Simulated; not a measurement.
**BeBr2: computed property card**

BeBr$_{2}$:
```xyz
6
Lattice="-2.7921 5.2475 2.7661 2.7921 -5.2475 2.7661 2.7921 5.2475 -2.7661" Properties=species:S:1:pos:R:3 pbc="T T T"
Be     0.0000     0.0000     1.3830
Be     0.0000     0.0000     4.1491
Br     1.1983     1.2017     0.0000
Br     1.5938     4.0458     2.7661
Br     1.1983    -1.2017     2.7661
Br     1.5938     6.4492     0.0000
```

Space group Ibam (No. 72); conventional cell a = 5.5841 Å, b = 10.4950 Å, c = 5.5321 Å, α = β = γ = 90.00°.

Method: the unnamed program at the r²SCAN+D4 level (PAW). Geometry: relaxed at this level of theory. Other levels are named where they apply.

Cell and energy:

| Property | Value |
|---|---|
| Volume per atom | 27.02 Å³ |
| Density | 3.46 g/cm³ |
| Formation energy from the elements (no fitted shifts) | -1.15 eV/atom |

Electronic structure:

| Property | Value |
|---|---|
| Band gap | 6.01 eV (indirect) |
| Valence-band maximum | on the Σ0–Γ line, 16 % of the way from Σ0 (k = 0.271, -0.271, -0.271 in fractions of the reciprocal vectors) |
| Conduction-band minimum | at Γ |
| Smallest direct gap on the standard path | 6.21 eV |
| Electron effective mass | 0.49, 0.56, 0.68 mₑ (principal values) |
| Hole effective mass | 1.7, 2.1, 9.0 mₑ (principal values) |

Mechanics:

| Item | Result |
|---|---|
| Bulk modulus (Birch–Murnaghan fit) | 8.4 GPa |
| Pressure derivative B′ | 9.1 |

Charges:

| Property | Result |
|---|---|
| Bader charges | Be +1.69, Br -0.84 e |

Measured values beside these (the calculation is for a static lattice, so differences also hold thermal and zero-point effects unless the basis says static lattice):

```tsv
quantity	measured	r²SCAN+D4	basis and source
ΔH_f (eV/atom)	-1.23	-1.15	room temperature; 298 K; as given in Amanda Wang, Ryan Kingsbury, Matthew McDermott et al., Scientific Reports (2021), doi:10.1038/s41598-021-94550-5
```

The first step of the workflow began from a Materials Project structure, measured or hypothetical; the Crystallography Open Database files this formula in space group No. 72, but the cells were not matched. Whether it is the stable phase at ambient conditions was not checked. The r²SCAN+D4 relaxation kept the symmetry of its start; its stability against distortions is not shown here. The references are the lowest solids computed at this level, not always the standard phases. Scalar-relativistic: spin–orbit coupling is off unless named, which matters more the heavier the elements.

Potentials: the later of the program's two PAW sets.
